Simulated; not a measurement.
# BO (sextet): one geometry, many settings

Aim: run BO (sextet) at one geometry under a spread of methods and options, and see what each costs and gives.

The runs use an electronic-structure code, Gaussian basis; the settings change from run to run.

21 further runs of the same task are left out: 2 for a known fault of the program, 8 that didn't finish, 11 set aside as unsound or not needed. Runs told in other sessions of the task aren't counted.

## Step 1: What is computed

The geometry is a PBE0/def2-TZVP stationary point (not a proven minimum) of the parent state, kept for this charge and spin.

2 atoms, charge 0, spin multiplicity 6.

Atoms are counted from 1 here; the program's logs count them from 0.

Bond lengths: B1–O2 1.403 Å.

## Step 2: CCSD/6-31G

in.yaml reads:

```yaml
crystal:
  periodic: [false, false, false]
  atoms:
    - {symbol: B, position_ang: [0.000000, 0.000000, 0.000000]}
    - {symbol: O, position_ang: [0.000000, 0.000000, 1.403204]}
basis:
  gaussian: {orbitals: 6-31G, point_charges: [{charge: -1.00, position_ang: [3.918, 0.484, -0.947]}]}
magnetization: {spin_polarized: true, initial_magnetization: 5}
hamiltonian: {xc: {name: B3LYP}}
correlation: {method: ccsd, electrons: outside_noble_gas}
```

Started as:

```console
$ dft run in.yaml --threads 1 --pin off --events-out ev --progress --plain --max-ram 2393MiB
```

Output:

```text
Functional definition: B3LYP
  name "B3LYP"
  cite "Stephens, Devlin, Chabalowski & Frisch, J. Phys. Chem. 98, 11623 (1994) doi:10.1021/j100096a001"
  cite "Becke, Phys. Rev. A 38, 3098 (1988) doi:10.1103/PhysRevA.38.3098"
  cite "Lee, Yang & Parr, Phys. Rev. B 37, 785 (1988) doi:10.1103/PhysRevB.37.785"
  cite "Vosko, Wilk & Nusair, Can. J. Phys. 58, 1200 (1980) doi:10.1139/p80-159"
  parameter a0 = 0.2
  parameter ax = 0.72
  parameter ac = 0.81
  exchange = (1 - a0 - ax)*slater_x + ax*b88_x + a0*exact_x
  correlation = (1 - ac)*vwn_rpa_c + ac*lyp_c
201 factors; integrals over basis functions are off by at most 1.3e-4 eV
mean field evaluation 1: about -2707.2754 eV, gradient 1.2e1 eV
mean field evaluation 2: about -2707.2774 eV, gradient 1.2e1 eV
mean field evaluation 4: about -2708.4641 eV, gradient 7.4e-1 eV
mean field evaluation 8: about -2708.4709 eV, gradient 7.9e-3 eV
mean field evaluation 16: about -2708.4709 eV, gradient 2.9e-6 eV
mean field -2708.47085998 eV, -99.5344682368 hartree, gradient 2.9e-6 eV, S^2 8.752082; 0 other end points of the search recorded, 0 dependent functions left out
2 core orbitals not correlated: weight in the atoms' cores, before any rotation towards them, 1.000 or more for the frozen orbitals, at most 0.000 for the correlated occupied ones
reference -2698.12148606 eV, -99.1541357604 hartree; 7, 2 occupied and 9, 14 virtual orbitals, 201 factors
second order -1.63198878 eV of doubles, -0.05883802 eV of singles
cycle   1  -1.91216722 eV  change   -2.2e-1 eV  update   3.2e-2
cycle   2  -2.00537779 eV  change   -9.3e-2 eV  update   1.3e-2
cycle   3  -2.01937198 eV  change   -1.4e-2 eV  update   4.9e-3
cycle   4  -2.02177673 eV  change   -2.4e-3 eV  update   2.0e-3
cycle   5  -2.02217989 eV  change   -4.0e-4 eV  update   8.5e-4
cycle   6  -2.02223493 eV  change   -5.5e-5 eV  update   4.3e-4
cycle   7  -2.02222866 eV  change    6.3e-6 eV  update   1.5e-4
cycle   8  -2.02222698 eV  change    1.7e-6 eV  update   7.2e-5
cycle   9  -2.02222012 eV  change    6.9e-6 eV  update   4.7e-5
cycle  10  -2.02222205 eV  change   -1.9e-6 eV  update   3.2e-5
cycle  11  -2.02221978 eV  change    2.3e-6 eV  update   1.9e-5
cycle  12  -2.02222262 eV  change   -2.8e-6 eV  update   5.0e-6
Total energy: -2700.14370869 eV, -99.2284510711 hartree
```

Run time: 0.39 s. Hardware: 1 thread of Arm Neoverse V2, shared host.

From the report: ⟨S²⟩ of the determinant 8.752 (pure sextet: 8.75); correlation -2.0222 eV; T1 0.009; largest double amplitude 0.04. The orbitals are Kohn-Sham ones, so correlation energy and T1 don't compare with those on Hartree-Fock orbitals.

## Step 3: CCSDT(Q)/B on UHF/cc-pVDZ

in.yaml reads:

```yaml
crystal:
  periodic: [false, false, false]
  atoms:
    - {symbol: B, position_ang: [0.000000, 0.000000, 0.000000]}
    - {symbol: O, position_ang: [0.000000, 0.000000, 1.403204]}
basis:
  gaussian: {orbitals: cc-pVDZ, fitting: {mean_field: def2-universal-jkfit}}
magnetization: {spin_polarized: true, initial_magnetization: 5}
correlation: {method: ccsdt_q_b, electrons: outside_noble_gas}
```

Launched as before.

Output:

```text
Functional definition: HF
  name "HF"
  cite "Fock, Z. Phys. 61, 126 (1930) doi:10.1007/BF01340294"
  parent pbe
  exchange = exact_x
  correlation = 0
152 factors; integrals over basis functions are off by at most 9.1e-2 eV
mean field evaluation 1: about -2693.5675 eV, gradient 2.4e1 eV
mean field evaluation 2: about -2698.2836 eV, gradient 1.1e1 eV
mean field evaluation 4: about -2699.3119 eV, gradient 1.4e0 eV
mean field evaluation 8: about -2699.3349 eV, gradient 1.5e-6 eV
mean field evaluation 16: about -2696.8959 eV, gradient 5.1e-2 eV
mean field evaluation 32: about -2696.8959 eV, gradient 4.3e-3 eV
mean field evaluation 64: about -2696.8903 eV, gradient 7.1e-1 eV
mean field -2699.33489760 eV, -99.1987278117 hartree, gradient 1.5e-6 eV, S^2 8.756988; 3 other end points of the search recorded, 0 dependent functions left out
determinant -2699.33489760 eV, -99.1987278117 hartree, with singles and doubles -2703.28137040 eV, -99.3437580121 hartree
determinant -2696.89587624 eV, -99.1090954300 hartree, with singles and doubles -2700.78971074 eV, -99.2521912088 hartree
2 core orbitals not correlated: weight in the atoms' cores, before any rotation towards them, 1.000 or more for the frozen orbitals, at most 0.000 for the correlated occupied ones
reference -2699.33489760 eV, -99.1987278117 hartree; 7, 2 occupied and 19, 24 virtual orbitals, 152 factors
second order -3.34040681 eV of doubles, -0.00000000 eV of singles
cycle   1  -3.78925518 eV  change   -4.5e-1 eV  update   4.2e-2
cycle   2  -3.98080642 eV  change   -1.9e-1 eV  update   1.7e-2
cycle   3  -4.00249776 eV  change   -2.2e-2 eV  update   7.0e-3
cycle   4  -4.00497497 eV  change   -2.5e-3 eV  update   3.6e-3
cycle   5  -4.00616426 eV  change   -1.2e-3 eV  update   1.6e-3
cycle   6  -4.00688340 eV  change   -7.2e-4 eV  update   9.2e-4
cycle   7  -4.00721111 eV  change   -3.3e-4 eV  update   4.8e-4
cycle   8  -4.00714062 eV  change    7.0e-5 eV  update   2.2e-4
cycle   9  -4.00709173 eV  change    4.9e-5 eV  update   9.3e-5
cycle  10  -4.00711807 eV  change   -2.6e-5 eV  update   4.1e-5
cycle  11  -4.00712950 eV  change   -1.1e-5 eV  update   1.6e-5
cycle  12  -4.00712137 eV  change    8.1e-6 eV  update   5.3e-6
cycle  13  -4.00711802 eV  change    3.4e-6 eV  update   1.8e-6
cycle  14  -4.00711590 eV  change    2.1e-6 eV  update   6.3e-7
cycle  15  -4.00711564 eV  change    2.6e-7 eV  update   2.1e-7
perturbative correction -0.00181580 eV, -0.0000667295 hartree
Total energy: -2703.34382904 eV, -99.3460533248 hartree
```

Run time: 3.2 s. Hardware: 1 thread of Arm Neoverse V2, shared host.

From the report: ⟨S²⟩ of the determinant 8.757 (pure sextet: 8.75); correlation -4.0089 eV; T1 0.008; largest double amplitude 0.06.

## Step 4: MRCISD+Q(relaxed)(7,6)/cc-pVDZ

in.yaml reads:

```yaml
crystal:
  periodic: [false, false, false]
  atoms:
    - {symbol: B, position_ang: [0.000000, 0.000000, 0.000000]}
    - {symbol: O, position_ang: [0.000000, 0.000000, 1.403204]}
basis:
  gaussian: {orbitals: cc-pVDZ}
magnetization: {spin_polarized: false, initial_magnetization: 5}
correlation: {method: fic_mrcisd_q_relaxed, electrons: valence, active_space: {window: {electrons: 7, orbitals: 6}}}
```

Launched as before.

Output:

```text
Functional definition: HF
  name "HF"
  cite "Fock, Z. Phys. 61, 126 (1930) doi:10.1007/BF01340294"
  parent pbe
  exchange = exact_x
  correlation = 0
262 factors; integrals over basis functions are off by at most 6.7e-4 eV
mean field evaluation 1: about -2694.7504 eV, gradient 2.8e1 eV
mean field evaluation 2: about -2694.7534 eV, gradient 2.8e1 eV
mean field evaluation 4: about -2699.1216 eV, gradient 2.5e0 eV
mean field evaluation 8: about -2699.1618 eV, gradient 1.1e-1 eV
mean field evaluation 16: about -2696.7401 eV, gradient 7.1e-5 eV
mean field -2699.16190262 eV, -99.1923703635 hartree, gradient 1.1e-6 eV, S^2 8.750000; 3 other end points of the search recorded, 0 dependent functions left out
reference -2699.16190262 eV, -99.1923703635 hartree; 9, 4 occupied and 19, 24 virtual orbitals, 262 factors
state -2699.16190262 eV, -99.1923703635 hartree
contracted CI cycle   1: correlation 0.00000000 eV, 0.0000000000 hartree, residual 2.09e1 eV
contracted CI cycle   2: correlation -3.89944916 eV, -0.1433021134 hartree, residual 2.47e0 eV
contracted CI cycle   3: correlation -3.98809875 eV, -0.1465599260 hartree, residual 6.44e-1 eV
contracted CI cycle   4: correlation -3.99382927 eV, -0.1467705184 hartree, residual 2.15e-1 eV
contracted CI cycle   5: correlation -3.99454353 eV, -0.1467967670 hartree, residual 5.84e-2 eV
contracted CI cycle   6: correlation -3.99458821 eV, -0.1467984091 hartree, residual 1.45e-2 eV
contracted CI cycle   7: correlation -3.99459124 eV, -0.1467985205 hartree, residual 3.85e-3 eV
contracted CI cycle   8: correlation -3.99459142 eV, -0.1467985271 hartree, residual 8.82e-4 eV
state -2699.16190262 eV, -99.1923703635 hartree; corrected -2703.34511510 eV, -99.3461005867 hartree
WARN: 1 active orbitals are nearly empty or full. The corrections depend on them more than the energy does, and are more stable in an active space without them
Total energy: -2703.34511510 eV, -99.3461005867 hartree
```

Run time: 0.72 s. Hardware: 1 thread of Arm Neoverse V2, shared host.

From the report: 2 determinants; active occupations 2.00, 1.00, 1.00, 1.00, 1.00, 1.00. The report marks this result as in doubt.

## Step 5: MRCISD+Q(5,8)/cc-pVDZ

in.yaml reads:

```yaml
crystal:
  periodic: [false, false, false]
  atoms:
    - {symbol: B, position_ang: [0.000000, 0.000000, 0.000000]}
    - {symbol: O, position_ang: [0.000000, 0.000000, 1.403204]}
basis:
  gaussian: {orbitals: cc-pVDZ}
magnetization: {spin_polarized: false, initial_magnetization: 5}
correlation: {method: fic_mrcisd_q, electrons: valence, active_space: {window: {electrons: 5, orbitals: 8}, states: [{multiplicity: 6, weights: [1, 1, 1, 0.5]}], root: 3}}
accuracy: high
```

Same command.

Output:

```text
Functional definition: HF
  name "HF"
  cite "Fock, Z. Phys. 61, 126 (1930) doi:10.1007/BF01340294"
  parent pbe
  exchange = exact_x
  correlation = 0
515 factors; integrals over basis functions are off by at most 3.1e-9 eV
mean field evaluation 1: about -2694.7504 eV, gradient 2.8e1 eV
mean field evaluation 2: about -2694.7535 eV, gradient 2.8e1 eV
mean field evaluation 4: about -2699.1217 eV, gradient 2.5e0 eV
mean field evaluation 8: about -2699.1619 eV, gradient 1.1e-1 eV
mean field evaluation 16: about -2696.7405 eV, gradient 7.3e-2 eV
mean field -2699.16194710 eV, -99.1923719984 hartree, gradient 1.7e-8 eV, S^2 8.750000; 3 other end points of the search recorded, 0 dependent functions left out
reference -2699.16194710 eV, -99.1923719984 hartree; 9, 4 occupied and 19, 24 virtual orbitals, 515 factors
state -2699.20849763 eV, -99.1940826985 hartree
state -2693.92338044 eV, -98.9998582243 hartree
state -2693.92338044 eV, -98.9998582243 hartree
state -2689.02261765 eV, -98.8197585137 hartree
contracted CI cycle   1: correlation 0.00000000 eV, 0.0000000000 hartree, residual 2.09e1 eV
contracted CI cycle   2: correlation -3.88573843 eV, -0.1427982535 hartree, residual 2.16e0 eV
contracted CI cycle   3: correlation -3.94956948 eV, -0.1451440012 hartree, residual 5.58e-1 eV
contracted CI cycle   4: correlation -3.95405574 eV, -0.1453088684 hartree, residual 1.41e-1 eV
contracted CI cycle   5: correlation -3.95443125 eV, -0.1453226681 hartree, residual 4.85e-2 eV
contracted CI cycle   6: correlation -3.95447175 eV, -0.1453241565 hartree, residual 1.65e-2 eV
contracted CI cycle   7: correlation -3.95447619 eV, -0.1453243196 hartree, residual 5.08e-3 eV
contracted CI cycle   8: correlation -3.95447668 eV, -0.1453243376 hartree, residual 1.89e-3 eV
contracted CI cycle   9: correlation -3.95447675 eV, -0.1453243400 hartree, residual 6.50e-4 eV
contracted CI cycle  10: correlation -3.95447675 eV, -0.1453243403 hartree, residual 1.70e-4 eV
contracted CI cycle  11: correlation -3.95447675 eV, -0.1453243403 hartree, residual 4.73e-5 eV
contracted CI cycle  12: correlation -3.95447675 eV, -0.1453243403 hartree, residual 1.11e-5 eV
contracted CI cycle  13: correlation -3.95447675 eV, -0.1453243403 hartree, residual 2.88e-6 eV
state -2699.20849763 eV, -99.1940826985 hartree; corrected -2703.34107500 eV, -99.3459521160 hartree
contracted CI cycle   1: correlation 0.00000000 eV, 0.0000000000 hartree, residual 2.11e1 eV
contracted CI cycle   2: correlation -4.08406142 eV, -0.1500864888 hartree, residual 2.19e0 eV
contracted CI cycle   3: correlation -4.15873937 eV, -0.1528308531 hartree, residual 5.88e-1 eV
contracted CI cycle   4: correlation -4.16511955 eV, -0.1530653203 hartree, residual 2.30e-1 eV
contracted CI cycle   5: correlation -4.16708550 eV, -0.1531375677 hartree, residual 1.94e-1 eV
contracted CI cycle   6: correlation -4.16941667 eV, -0.1532232365 hartree, residual 2.55e-1 eV
contracted CI cycle   7: correlation -4.17197048 eV, -0.1533170875 hartree, residual 1.92e-1 eV
contracted CI cycle   8: correlation -4.17263316 eV, -0.1533414404 hartree, residual 6.15e-2 eV
contracted CI cycle   9: correlation -4.17268962 eV, -0.1533435151 hartree, residual 1.84e-2 eV
contracted CI cycle  10: correlation -4.17269558 eV, -0.1533437342 hartree, residual 6.79e-3 eV
contracted CI cycle  11: correlation -4.17269639 eV, -0.1533437640 hartree, residual 2.30e-3 eV
contracted CI cycle  12: correlation -4.17269648 eV, -0.1533437672 hartree, residual 7.09e-4 eV
contracted CI cycle  13: correlation -4.17269649 eV, -0.1533437676 hartree, residual 2.16e-4 eV
contracted CI cycle  14: correlation -4.17269649 eV, -0.1533437676 hartree, residual 7.47e-5 eV
contracted CI cycle  15: correlation -4.17269649 eV, -0.1533437676 hartree, residual 3.70e-5 eV
contracted CI cycle  16: correlation -4.17269649 eV, -0.1533437676 hartree, residual 4.13e-5 eV
contracted CI cycle  17: correlation -4.17269649 eV, -0.1533437676 hartree, residual 4.65e-5 eV
contracted CI cycle  18: correlation -4.17269649 eV, -0.1533437676 hartree, residual 2.32e-5 eV
contracted CI cycle  19: correlation -4.17269649 eV, -0.1533437676 hartree, residual 7.65e-6 eV
contracted CI cycle  20: correlation -4.17269649 eV, -0.1533437676 hartree, residual 2.18e-6 eV
contracted CI cycle  21: correlation -4.17269649 eV, -0.1533437676 hartree, residual 6.46e-7 eV
contracted CI cycle  22: correlation -4.17269649 eV, -0.1533437676 hartree, residual 1.94e-7 eV
contracted CI cycle   1: correlation 0.00000000 eV, 0.0000000000 hartree, residual 2.11e1 eV
contracted CI cycle   2: correlation -4.08406142 eV, -0.1500864888 hartree, residual 2.19e0 eV
contracted CI cycle   3: correlation -4.15873937 eV, -0.1528308531 hartree, residual 5.88e-1 eV
contracted CI cycle   4: correlation -4.16511955 eV, -0.1530653203 hartree, residual 2.30e-1 eV
contracted CI cycle   5: correlation -4.16708550 eV, -0.1531375677 hartree, residual 1.94e-1 eV
contracted CI cycle   6: correlation -4.16941667 eV, -0.1532232365 hartree, residual 2.55e-1 eV
contracted CI cycle   7: correlation -4.17197048 eV, -0.1533170875 hartree, residual 1.92e-1 eV
contracted CI cycle   8: correlation -4.17263316 eV, -0.1533414404 hartree, residual 6.15e-2 eV
contracted CI cycle   9: correlation -4.17268962 eV, -0.1533435151 hartree, residual 1.84e-2 eV
contracted CI cycle  10: correlation -4.17269558 eV, -0.1533437342 hartree, residual 6.79e-3 eV
contracted CI cycle  11: correlation -4.17269639 eV, -0.1533437640 hartree, residual 2.30e-3 eV
contracted CI cycle  12: correlation -4.17269648 eV, -0.1533437672 hartree, residual 7.09e-4 eV
contracted CI cycle  13: correlation -4.17269649 eV, -0.1533437676 hartree, residual 2.16e-4 eV
contracted CI cycle  14: correlation -4.17269649 eV, -0.1533437676 hartree, residual 7.47e-5 eV
contracted CI cycle  15: correlation -4.17269649 eV, -0.1533437676 hartree, residual 3.70e-5 eV
contracted CI cycle  16: correlation -4.17269649 eV, -0.1533437676 hartree, residual 4.13e-5 eV
contracted CI cycle  17: correlation -4.17269649 eV, -0.1533437676 hartree, residual 4.65e-5 eV
contracted CI cycle  18: correlation -4.17269649 eV, -0.1533437676 hartree, residual 2.32e-5 eV
contracted CI cycle  19: correlation -4.17269649 eV, -0.1533437676 hartree, residual 7.65e-6 eV
contracted CI cycle  20: correlation -4.17269649 eV, -0.1533437676 hartree, residual 2.18e-6 eV
contracted CI cycle  21: correlation -4.17269649 eV, -0.1533437676 hartree, residual 6.46e-7 eV
contracted CI cycle  22: correlation -4.17269649 eV, -0.1533437676 hartree, residual 1.94e-7 eV
state -2693.92338044 eV, -98.9998582243 hartree; corrected -2698.36247924 eV, -99.1629920963 hartree
state -2693.92338044 eV, -98.9998582243 hartree; corrected -2698.36247924 eV, -99.1629920963 hartree
contracted CI cycle   1: correlation 0.00000000 eV, 0.0000000000 hartree, residual 2.06e1 eV
contracted CI cycle   2: correlation -3.72918789 eV, -0.1370451272 hartree, residual 2.16e0 eV
contracted CI cycle   3: correlation -3.79719557 eV, -0.1395443633 hartree, residual 6.23e-1 eV
contracted CI cycle   4: correlation -3.80381566 eV, -0.1397876473 hartree, residual 2.16e-1 eV
contracted CI cycle   5: correlation -3.80542073 eV, -0.1398466323 hartree, residual 1.72e-1 eV
contracted CI cycle   6: correlation -3.80700218 eV, -0.1399047497 hartree, residual 2.05e-1 eV
contracted CI cycle   7: correlation -3.80847113 eV, -0.1399587324 hartree, residual 1.50e-1 eV
contracted CI cycle   8: correlation -3.80896158 eV, -0.1399767563 hartree, residual 6.77e-2 eV
contracted CI cycle   9: correlation -3.80905037 eV, -0.1399800191 hartree, residual 3.06e-2 eV
contracted CI cycle  10: correlation -3.80906970 eV, -0.1399807297 hartree, residual 1.34e-2 eV
contracted CI cycle  11: correlation -3.80907319 eV, -0.1399808577 hartree, residual 5.14e-3 eV
contracted CI cycle  12: correlation -3.80907371 eV, -0.1399808770 hartree, residual 2.08e-3 eV
contracted CI cycle  13: correlation -3.80907378 eV, -0.1399808797 hartree, residual 7.04e-4 eV
contracted CI cycle  14: correlation -3.80907379 eV, -0.1399808800 hartree, residual 2.54e-4 eV
contracted CI cycle  15: correlation -3.80907379 eV, -0.1399808800 hartree, residual 8.35e-5 eV
contracted CI cycle  16: correlation -3.80907379 eV, -0.1399808800 hartree, residual 2.89e-5 eV
contracted CI cycle  17: correlation -3.80907379 eV, -0.1399808800 hartree, residual 1.37e-5 eV
contracted CI cycle  18: correlation -3.80907379 eV, -0.1399808800 hartree, residual 1.36e-5 eV
contracted CI cycle  19: correlation -3.80907379 eV, -0.1399808800 hartree, residual 1.44e-5 eV
contracted CI cycle  20: correlation -3.80907379 eV, -0.1399808800 hartree, residual 7.27e-6 eV
contracted CI cycle  21: correlation -3.80907379 eV, -0.1399808800 hartree, residual 2.76e-6 eV
contracted CI cycle  22: correlation -3.80907379 eV, -0.1399808800 hartree, residual 1.14e-6 eV
contracted CI cycle  23: correlation -3.80907379 eV, -0.1399808800 hartree, residual 5.49e-7 eV
contracted CI cycle  24: correlation -3.80907379 eV, -0.1399808800 hartree, residual 2.15e-7 eV
contracted CI cycle   1: correlation 0.00000000 eV, 0.0000000000 hartree, residual 2.06e1 eV
contracted CI cycle   2: correlation -3.72918789 eV, -0.1370451272 hartree, residual 2.16e0 eV
contracted CI cycle   3: correlation -3.79719557 eV, -0.1395443633 hartree, residual 6.23e-1 eV
contracted CI cycle   4: correlation -3.80381566 eV, -0.1397876473 hartree, residual 2.16e-1 eV
contracted CI cycle   5: correlation -3.80542073 eV, -0.1398466323 hartree, residual 1.72e-1 eV
contracted CI cycle   6: correlation -3.80700218 eV, -0.1399047497 hartree, residual 2.05e-1 eV
contracted CI cycle   7: correlation -3.80847113 eV, -0.1399587324 hartree, residual 1.50e-1 eV
contracted CI cycle   8: correlation -3.80896158 eV, -0.1399767563 hartree, residual 6.77e-2 eV
contracted CI cycle   9: correlation -3.80905037 eV, -0.1399800191 hartree, residual 3.06e-2 eV
contracted CI cycle  10: correlation -3.80906970 eV, -0.1399807297 hartree, residual 1.34e-2 eV
contracted CI cycle  11: correlation -3.80907319 eV, -0.1399808577 hartree, residual 5.14e-3 eV
contracted CI cycle  12: correlation -3.80907371 eV, -0.1399808770 hartree, residual 2.08e-3 eV
contracted CI cycle  13: correlation -3.80907378 eV, -0.1399808797 hartree, residual 7.04e-4 eV
contracted CI cycle  14: correlation -3.80907379 eV, -0.1399808800 hartree, residual 2.54e-4 eV
contracted CI cycle  15: correlation -3.80907379 eV, -0.1399808800 hartree, residual 8.35e-5 eV
contracted CI cycle  16: correlation -3.80907379 eV, -0.1399808800 hartree, residual 2.89e-5 eV
contracted CI cycle  17: correlation -3.80907379 eV, -0.1399808800 hartree, residual 1.37e-5 eV
contracted CI cycle  18: correlation -3.80907379 eV, -0.1399808800 hartree, residual 1.36e-5 eV
contracted CI cycle  19: correlation -3.80907379 eV, -0.1399808800 hartree, residual 1.44e-5 eV
contracted CI cycle  20: correlation -3.80907379 eV, -0.1399808800 hartree, residual 7.27e-6 eV
contracted CI cycle  21: correlation -3.80907379 eV, -0.1399808800 hartree, residual 2.76e-6 eV
contracted CI cycle  22: correlation -3.80907379 eV, -0.1399808800 hartree, residual 1.14e-6 eV
contracted CI cycle  23: correlation -3.80907379 eV, -0.1399808800 hartree, residual 5.49e-7 eV
contracted CI cycle  24: correlation -3.80907379 eV, -0.1399808800 hartree, residual 2.15e-7 eV
state -2689.02261765 eV, -98.8197585137 hartree; corrected -2693.01949653 eV, -98.9666411033 hartree
Total energy: -2693.01949653 eV, -98.9666411033 hartree
```

Run time: 6 s. Hardware: 1 thread of Arm Neoverse V2, shared host.

From the report: 18 determinants; active occupations (of the averaged states) 1.00, 1.00, 1.00, 0.64, 0.64, 0.57, 0.07, 0.07.

[end of part 1 of 2]
